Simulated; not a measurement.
HfSi: computed property card

HfSi:
Space group Pnma (No. 62); a = 6.8630 Å, b = 3.7749 Å, c = 5.2262 Å, α = 90.00°, β = 90.00°, γ = 90.00°

| atom | site | symmetry | x | y | z |
|---|---|---|---|---|---|
| Hf | 4c | .m. | 0.1755 | 0.2500 | 0.1260 |
| Si | 4c | .m. | 0.0430 | 0.2500 | 0.6390 |

Space group Pnma (No. 62); conventional cell a = 6.8630 Å, b = 3.7749 Å, c = 5.2262 Å, α = β = γ = 90.00°.

Method: DFT-r²SCAN with PAW potentials. Structure relaxed to zero pressure with the same functional. Other levels are named where they apply.

**Cell and energy**

```yaml
volume_per_atom: 16.92 Å³
density: 10.13 g/cm³
Formation energy from the elements (no fitted shifts): -0.86 eV/atom
```

**Electronic structure**

```yaml
electronic_character: metallic (no gap)
Density of states at the Fermi level: 0.16 states/eV per atom (mean over ±0.08 eV)
```

Measured values beside these (the calculation is for a static lattice, so differences also hold thermal and zero-point effects unless the basis says static lattice):

| quantity | measured | r²SCAN | basis and source |
|---|---|---|---|
| ΔH_f (eV/atom) | -0.73 | -0.86 | room temperature; 298 K; as given in Amanda Wang, Ryan Kingsbury, Matthew McDermott et al., Scientific Reports (2021), doi:10.1038/s41598-021-94550-5 |

The first step of the workflow began from a Materials Project structure, measured or hypothetical; the Crystallography Open Database files this formula in space group No. 62, but the cells were not matched. Its standing as an ambient phase is unchecked. The cell was relaxed with r²SCAN under the symmetry of its start; its stability against distortions is not shown here. No spin polarisation was allowed. The references are the lowest solids computed at this level, not always the standard phases. Spin–orbit coupling is left out wherever it is not named.

Potentials: the earlier of the program's two PAW sets. The files were generated under PBE; for other functionals the program regenerates the frozen cores, and for LDA and PBEsol the local potential too.
